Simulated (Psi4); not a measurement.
# C4H6 (methylenecyclopropane) at PBE0/def2-SVP

Aim: the energy change on altering one bond length of C4H6 (methylenecyclopropane) at PBE0/def2-SVP, from 2 runs. 

The results are computed with Psi4 1.11.

**The experiment to reproduce.**

From NIST CCCBDB, for the gas: dipole moment 0.4 D.

How close the calculation comes is told below.

### 1 The system as given

C4H6 has 10 atoms, charge 0, and is taken as a singlet. As SMILES, `C=C1CC1`. Geometry: relaxed at PBE0-D4/def2-TZVP.

Bond lengths: C1–C2 1.314 Å, C2–C3 1.458 Å, C2–C4 1.458 Å, C3–C4 1.528 Å, C1–H5 1.085 Å, C1–H6 1.085 Å, C3–H7 1.085 Å, C3–H8 1.085 Å, C4–H9 1.085 Å, C4–H10 1.085 Å. Some angles: C1–C2–C3 148.4°, C1–C2–C4 148.4°, C3–C2–C4 63.2°, C2–C3–C4 58.4°, C2–C4–C3 58.4°, C2–C1–H5 121.2°, C2–C1–H6 121.2°, C2–C3–H7 118.7°, C2–C3–H8 118.7°, C4–C3–H7 117.7°.

### 2 The energy at PBE0/def2-SVP

Input file c4h6.xyz:

```xyz
10
C4H6
C     -1.246550     0.749310    -0.827290
C     -0.267200     0.160900    -0.177320
C      0.559730    -1.024530     0.014480
C      0.756050     0.233700     0.858730
H     -1.784520     0.237140    -1.617880
H     -1.546990     1.765000    -0.593050
H      0.122140    -1.892780     0.496620
H      1.316520    -1.257730    -0.727620
H      1.642590     0.831980     0.674530
H      0.448240     0.197000     1.898790
```

Input file run.py:

```python
import psi4

psi4.set_memory(2200000000)
psi4.set_num_threads(1)
psi4.set_output_file('c4h6.out', False)

with open('c4h6.xyz') as f:
    atoms = ''.join(f.readlines()[2:])
mol = psi4.geometry('0 1\n' + atoms + 'symmetry c1\nno_reorient\nno_com')

options = {'puream': True, 'e_convergence': 1e-09, 'd_convergence': 1e-08, 'scf_type': 'pk', 'dft_radial_points': 99, 'dft_spherical_points': 590}
psi4.set_options(options)

energy_value = psi4.energy('pbe0/def2-SVP')
print(f'total energy {energy_value:.8f} hartree = {energy_value * 27.211386:.5f} eV')
for k, v in sorted(psi4.core.scalar_variables().items()):
    print(f'{k:45s} {v:18.10f}')
```

The run is started by

```bash
$ python run.py
```

c4h6.out, shortened:

```text
[...]
  Running in c1 symmetry.
[...]
  Nuclear repulsion =  109.841328026257159
[...]
  Multiplicity = 1
[...]
  Nalpha       = 15
  Nbeta        = 15
[...]
    Number of basis functions: 86
[...]
   @RKS iter   1:  -155.37860347989212   -7.11483e-02   8.01834e-03 DIIS/ADIIS
[...]
   @RKS iter  10:  -155.65915754124873   -2.92744e-12   2.42374e-09 DIIS
[...]
    Orbital Energies [Eh]
    ---------------------
    Doubly Occupied:
       1A    -10.244286     2A    -10.239973     3A    -10.239858
       4A    -10.227137     5A     -0.888121     6A     -0.732450
       7A     -0.620822     8A     -0.545894     9A     -0.494306
      10A     -0.480197    11A     -0.445232    12A     -0.381528
      13A     -0.323844    14A     -0.304451    15A     -0.271354
[...]
  @RKS Final Energy:  -155.65915754124873
   => Energetics <=
    Nuclear Repulsion Energy =            109.8413280262571590
    One-Electron Energy =                -425.2578597587050808
    Two-Electron Energy =                 177.7589619971437855
    DFT Exchange-Correlation Energy =     -18.0015878059445740
    Empirical Dispersion Energy =           0.0000000000000000
    VV10 Nonlocal Energy =                  0.0000000000000000
    Total Energy =                       -155.6591575412487316
[...]
 Multipole Moments:
 ------------------------------------------------------------------------------------
     Multipole            Electronic (a.u.)      Nuclear  (a.u.)        Total (a.u.)
 ------------------------------------------------------------------------------------
 L = 1.  Multiply by 2.5417464519 to convert [e a0] to [Debye]
 Dipole X            :          1.9835598           -1.8705265            0.1130332
 Dipole Y            :         -1.1959668            1.1279586           -0.0680082
 Dipole Z            :          1.3166573           -1.2415690            0.0750884
 Magnitude           :                                                    0.1517890
[...]
```

Standard output:

```text
total energy -155.65915754 hartree = -4235.70142 eV
CURRENT ENERGY                                   -155.6591575412
CURRENT REFERENCE ENERGY                         -155.6591575412
DD SOLVATION ENERGY                                 0.0000000000
DFT FUNCTIONAL TOTAL ENERGY                      -155.6591575412
DFT TOTAL ENERGY                                 -155.6591575412
DFT VV10 ENERGY                                     0.0000000000
DFT XC ENERGY                                     -18.0015878059
GRID ELECTRONS ALPHA                               15.0000000473
GRID ELECTRONS BETA                                15.0000000473
GRID ELECTRONS TOTAL                               30.0000000946
NUCLEAR REPULSION ENERGY                          109.8413280263
ONE-ELECTRON ENERGY                              -425.2578597587
PCM POLARIZATION ENERGY                             0.0000000000
PE ENERGY                                           0.0000000000
SCF ITERATION ENERGY                             -155.6591575412
SCF ITERATIONS                                     10.0000000000
SCF TOTAL ENERGY                                 -155.6591575412
TWO-ELECTRON ENERGY                               177.7589619971
XC GRID RADIAL POINTS                              99.0000000000
XC GRID SPHERICAL POINTS                          590.0000000000
XC GRID TOTAL POINTS                           549535.0000000000
```

Run time: 27 s. Hardware: 1 thread of Intel Xeon at 2.60GHz (Ice Lake), shared host; peak memory 0.94 GiB.

### 3 The distorted shape

Input file c4h6.xyz:

```xyz
10
C4H6
C     -1.115291     1.009748    -0.971912
C     -0.135941     0.421338    -0.321942
C      0.690989    -0.764092    -0.130142
C      0.887309     0.494138     0.714108
H     -1.653261     0.497578    -1.762502
H     -1.415731     2.025438    -0.737672
H      0.122140    -1.892780     0.496620
H      1.447779    -0.997292    -0.872242
H      1.773849     1.092418     0.529908
H      0.579499     0.457438     1.754168
```

Input file calc.py:

```python
import psi4

psi4.set_memory('2200 MB')
psi4.set_num_threads(1)
psi4.set_output_file('output.dat', False)

with open('c4h6.xyz') as f:
    atoms = ''.join(f.readlines()[2:])
geom = psi4.geometry('0 1\n' + atoms + 'symmetry c1')

options = {'basis': 'def2-SVP', 'puream': True, 'e_convergence': 1e-09, 'd_convergence': 1e-08, 'scf_type': 'pk', 'dft_radial_points': 99, 'dft_spherical_points': 590}
psi4.set_options(options)

result, w = psi4.energy("pbe0", molecule=geom, return_wfn=True)
print(f'total energy {result:.8f} hartree = {result * 27.211386:.5f} eV')
```

The run is started by

```bash
$ python calc.py
```

output.dat, shortened:

```text
[...]
  Running in c1 symmetry.
[...]
  Nuclear repulsion =  108.714692115461602
[...]
  Multiplicity = 1
[...]
  Nalpha       = 15
  Nbeta        = 15
[...]
    Number of basis functions: 86
[...]
   @RKS iter   1:  -155.31710418308529   -1.14951e-01   8.22492e-03 ADIIS/DIIS
[...]
   @RKS iter  11:  -155.62293642464431   -3.00417e-11   9.22562e-09 DIIS
[...]
    Orbital Energies [Eh]
    ---------------------
    Doubly Occupied:
       1A    -10.265694     2A    -10.246799     3A    -10.242559
       4A    -10.229895     5A     -0.888539     6A     -0.734207
       7A     -0.610546     8A     -0.540005     9A     -0.487137
      10A     -0.473108    11A     -0.445757    12A     -0.361509
      13A     -0.324604    14A     -0.304493    15A     -0.271738
[...]
  @RKS Final Energy:  -155.62293642464431
   => Energetics <=
    Nuclear Repulsion Energy =            108.7146921154616024
    One-Electron Energy =                -423.0065581754503796
    Two-Electron Energy =                 176.6004220294425693
    DFT Exchange-Correlation Energy =     -17.9314923940981075
    Empirical Dispersion Energy =           0.0000000000000000
    VV10 Nonlocal Energy =                  0.0000000000000000
    Total Energy =                       -155.6229364246443083
[...]
 Multipole Moments:
 ------------------------------------------------------------------------------------
     Multipole            Electronic (a.u.)      Nuclear  (a.u.)        Total (a.u.)
 ------------------------------------------------------------------------------------
 L = 1.  Multiply by 2.5417464519 to convert [e a0] to [Debye]
 Dipole X            :         -0.1901631            0.3027902            0.1126271
 Dipole Y            :          0.4951392           -0.4653286            0.0298107
 Dipole Z            :         -0.3460056            0.3939047            0.0478991
 Magnitude           :                                                    0.1259677
[...]
```

On the terminal:

```text
total energy -155.62293642 hartree = -4234.71579 eV
```

Wall time 28 s (1 thread of Intel Xeon at 2.60GHz (Ice Lake), shared host); peak memory 0.93 GiB.

### 4 Summary of results

At PBE0/def2-SVP:

| quantity | value |
| --- | --- |
| first shape: total energy | -155.65916 Eh |
| first shape: dipole moment | 0.39 D |
| first shape: HOMO energy | -7.38 eV |
| first shape: LUMO energy | 0.32 eV |
| first shape: HOMO–LUMO gap | 7.71 eV |
| distorted shape: total energy | -155.62294 Eh |
| distorted shape: dipole moment | 0.32 D |
| distorted shape: HOMO energy | -7.39 eV |
| distorted shape: LUMO energy | -0.15 eV |
| distorted shape: HOMO–LUMO gap | 7.25 eV |
| energy change with the C3–H7 bond stretched from 1.085 to 1.411 Å | 0.986 eV |

**Reading.** With the C3–H7 bond stretched from 1.085 to 1.411 Å the energy rises by 0.99 eV (22.7 kcal/mol). The first shape isn't relaxed at this level, so the change isn't measured from a minimum. The measured dipole moment is 0.40 D (NIST CCCBDB); the computed value is 0.01 D (4 %) too low.
